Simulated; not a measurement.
According to plane-wave PAW r²SCAN, CoP3 in the cubic phase (Im-3; Co on 8c, P on 24g) relaxes to a = 7.690 Å. Co has 6 nearest neighbours from 2.22 Å (octahedral). Against the elements it lies at -0.51 eV/atom, with no fitted shifts.

Electronic character: no gap, with almost no states at the Fermi level (zero-gap or semimetallic).

The bulk modulus is 1570 kbar. The relaxed-ion elastic constants in GPa are C11 = 342, C12 = 64.7, C44 = 126. The elastic constants imply a Debye temperature near 735 K. Bader charges are Co +0.19, P -0.06 e.

Measured, for comparison: gap (eV) 0.43 [temperature not stated; as given in Sangtae Kim, Miso Lee, Changho Hong et al., Scientific Data (2020), doi:10.1038/s41597-020-00723-8] against 0.00; ΔH_f (eV/atom) -0.53 [room temperature; 298 K; as given in Amanda Wang, Ryan Kingsbury, Matthew McDermott et al., Scientific Reports (2021), doi:10.1038/s41598-021-94550-5] against -0.51. The calculation is for a static lattice.

The workflow started from a Materials Project entry (that database holds measured and hypothetical structures alike); the Crystallography Open Database files this formula in space group No. 204, but the cells were not matched. Its standing as an ambient phase is unchecked. The r²SCAN relaxation kept the symmetry of its start; its stability against distortions is not shown here. No spin polarisation was allowed. As this level gives no gap, shear constants depend on the k-mesh and smearing (Fermi–Dirac, 0.1 eV here). The references are the lowest solids computed at this level, not always the standard phases.

Potentials: the later of the program's two PAW sets.
